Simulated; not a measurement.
## Property card for MnF2

MnF$_{2}$:
```xyz
6
Lattice="3.4673 -3.4673 0.0000 3.4673 3.4673 0.0000 0.0000 0.0000 3.3075" Properties=species:S:1:pos:R:3 pbc="T T T"
Mn     3.4673     0.0000     1.6537
Mn     0.0000     0.0000     0.0000
F      3.4673    -1.3546     0.0000
F      3.4673     1.3546     0.0000
F      1.3546     0.0000     1.6537
F      5.5800     0.0000     1.6537
```
The run started spin-polarised and ended antiferromagnetic.

Space group P4_2/mnm (No. 136), rutile; conventional cell a = 4.903 Å, b = 4.903 Å, c = 3.307 Å, α = 90.00°, β = 90.00°, γ = 90.00°.

Method: HSE06 in a plane-wave PAW code. Geometry: relaxed at this level of theory. Other levels are named where they apply.

### Cell and energy

Volume per atom: 13.25 Å³
Density: 3.88 g/cm³

### Electronic structure

- Band gap: 4.81 eV (indirect)
- Valence-band maximum: at S
- Conduction-band minimum: at Γ
- Smallest direct gap on the standard path: 4.85 eV

### Magnetism

- Magnetic order = antiferromagnetic
- Net moment = 0.00 μB per atom

### Charges

Bader charges: Mn +1.66, F -0.83 e

Measured values beside these (the calculation is for a static lattice, so differences also hold thermal and zero-point effects unless the basis says static lattice):

| quantity | measured | HSE06 | basis and source |
|---|---|---|---|
| gap (eV) | 9.90 | 4.81 | the source doubts the polymorph; temperature not stated; as given in Protik Das, Timur Bazhirov, Journal of Physics Conference Series (2019), arXiv:1808.05325 |
| a (Å) | 4.874 | 4.903 | temperature not stated; as given in Cinthia Antunes Corrêa, Karel Výborný, Physical review. B. (2018), arXiv:1805.11339 |
| c (Å) | 3.311 | 3.307 | temperature not stated; as given in Cinthia Antunes Corrêa, Karel Výborný, Physical review. B. (2018), arXiv:1805.11339 |

The cell was relaxed with HSE06 under the symmetry of its start, as lowered by the spin order. The final state is antiferromagnetic, chosen from 5 collinear starts compared on coarse meshes with r²SCAN (ties went to the first, and starts can fall back to one state), not a proven ground state. Other orbital occupations within this spin state were not tried. The hybrid was solved on a coarse mesh, the path and, where they were found, the r²SCAN edge points; its band edges are the extreme levels among these. Point labels and valley counts follow the cell and symmetry of the run, lower than the named group.

Potentials: the later of the program's two PAW sets.
